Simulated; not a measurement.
AlNi3 (Cu3Au type, Pm-3m), plane-wave PAW PBE, all energies at zero smearing, with the estimated change up to a 700 eV cutoff added, with one set of potentials and settings (totals compare only within such a set). Cell of 4 atoms (1 Al, 3 Ni): -18058.399 eV.

```
element                             reference phase  E (eV/atom)
-------  ------------------------------------------  -----------
Al                       Fm-3m, 1 atoms in the cell    -537.5049
Ni       Fm-3m, 1 atoms in the cell, spin-polarised   -5839.7239
```

Formation energy per atom, worked out: (-18058.399 − 1×(-537.5049) − 3×(-5839.7239))/4 = -0.431 eV/atom (-42 kJ per mol of atoms), at 0 K, without zero-point energy or fitted corrections.

Measured, for comparison: ΔH_f (eV/atom) -0.42 [room temperature; 298 K; as given in Amanda Wang, Ryan Kingsbury, Matthew McDermott et al., Scientific Reports (2021), doi:10.1038/s41598-021-94550-5] against -0.43. The calculation is for a static lattice.

Symmetry was held in the PBE relaxation. Spin order of the final state: ferromagnetic, the only order run, not a proven ground state. The references are the lowest solids computed at this level, not always the standard phases.

Potentials: the later of the program's two PAW sets.
